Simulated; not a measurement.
## CsI, first-principles data

CsI:
```cif
data_CsI
_chemical_formula_sum 'Cs1 I1'
_space_group_name_H-M_alt 'Pm-3m'
_space_group_IT_number 221
_space_group_name_Hall '-P 4 2 3'
_cell_length_a 4.61082
_cell_length_b 4.61082
_cell_length_c 4.61082
_cell_angle_alpha 90.000
_cell_angle_beta 90.000
_cell_angle_gamma 90.000
loop_
_atom_site_label
_atom_site_type_symbol
_atom_site_symmetry_multiplicity
_atom_site_Wyckoff_symbol
_atom_site_fract_x
_atom_site_fract_y
_atom_site_fract_z
_atom_site_occupancy
Cs1 Cs 1 a 0.00000 0.00000 0.00000 1
I1 I 1 b 0.50000 0.50000 0.50000 1
```

Space group Pm-3m (No. 221), CsCl type; conventional cell a = b = c = 4.611 Å, α = β = γ = 90.00°.

Method: r²SCAN (plane waves, PAW). Geometry: relaxed at this level of theory. Other levels are named where they apply.

**Cell and energy**

```yaml
volume_per_atom: 49.01 Å³
density: 4.40 g/cm³
Formation energy from the elements (no fitted shifts): -1.78 eV/atom
```

**Electronic structure**

```yaml
band_gap: 4.51 eV (indirect)
valence_band_maximum: at M
conduction_band_minimum: at Γ
smallest_direct_gap_on_the_standard_path: 4.60 eV
electron_effective_mass: 0.29 mₑ (isotropic)
Electron effective mass with spin–orbit coupling: 0.29 mₑ (isotropic)
hole_effective_mass: 0.43, 3.0, 3.0 mₑ (principal values)
Hole effective mass with spin–orbit coupling, band 1 of 2 at the edge: 4.9 along [100], 2.0 along [110], 1.6 along [111] (mₑ)
Hole effective mass with spin–orbit coupling, band 2 of 2 at the edge: 0.48 along [100], 0.56 along [110], 0.61 along [111] (mₑ)
HSE06 gap on the r²SCAN cell: 4.79 eV
Gap with spin–orbit coupling: 4.28 eV
```

**Mechanics**

```yaml
Bulk modulus (Birch–Murnaghan fit): 121 kbar
Pressure derivative B′: 5.2
```

**Charges**

```yaml
bader_charges: Cs +0.82, I -0.82 e
```

Measured values beside these (the calculation is for a static lattice, so differences also hold thermal and zero-point effects unless the basis says static lattice):

```tsv
quantity	measured	r²SCAN	basis and source
gap (eV)	6.20	4.51 (4.28 with spin–orbit coupling); HSE06 4.79	temperature not stated; as given in arXiv:cond-mat/9809176
ΔH_f (eV/atom)	-1.80	-1.78	room temperature; 298 K; as given in Amanda Wang, Ryan Kingsbury, Matthew McDermott et al., Scientific Reports (2021), doi:10.1038/s41598-021-94550-5
```

The r²SCAN relaxation kept the symmetry of its start. The references are the lowest solids computed at this level, not always the standard phases. Scalar-relativistic: spin–orbit coupling is off unless named, which matters more the heavier the elements.

Potentials: the later of the program's two PAW sets.
